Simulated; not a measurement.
Problem. BaTiO$_{3}$ in space group P4mm (No. 99; Ba on 1b, Ti on 1a, O on 2c, O on 1a) is relaxed with PBEsol (plane waves, PAW). What lattice parameters of the conventional cell result?

Solution. a = 3.955 Å, c = 4.046 Å.

Problem. Give the free coordinates with the occupied sites.

Solution. In one choice of origin and axes:

```json
[
 {"atom": "Ba", "site": "1b", "symmetry": "4mm", "x": "0.5000", "y": "0.5000", "z": "0.5827"},
 {"atom": "Ti", "site": "1a", "symmetry": "4mm", "x": "0.0000", "y": "0.0000", "z": "0.0979"},
 {"atom": "O", "site": "2c", "symmetry": "2mm.", "x": "0.0000", "y": "0.5000", "z": "0.0633"},
 {"atom": "O", "site": "1a", "symmetry": "4mm", "x": "0.0000", "y": "0.0000", "z": "0.5527"}
]
```

Problem. Is it a metal or does it have a gap at this level?

Solution. A gap of 1.85 eV, indirect.

Measured, for comparison: gap (eV) 3.26 [optical gap; temperature not stated; as given in Jiangang He, Cesare Franchini, Journal of Physics Condensed Matter (2017), arXiv:1706.08159] against 1.85 (1.85 with spin–orbit coupling); HSE06 3.34. The calculation is for a static lattice.

Symmetry was held in the PBEsol relaxation. No spin polarisation was allowed. Spin–orbit coupling is left out wherever it is not named.

Potentials: the earlier of the program's two PAW sets. The files were generated under PBE; for other functionals the program regenerates the frozen cores, and for LDA and PBEsol the local potential too.
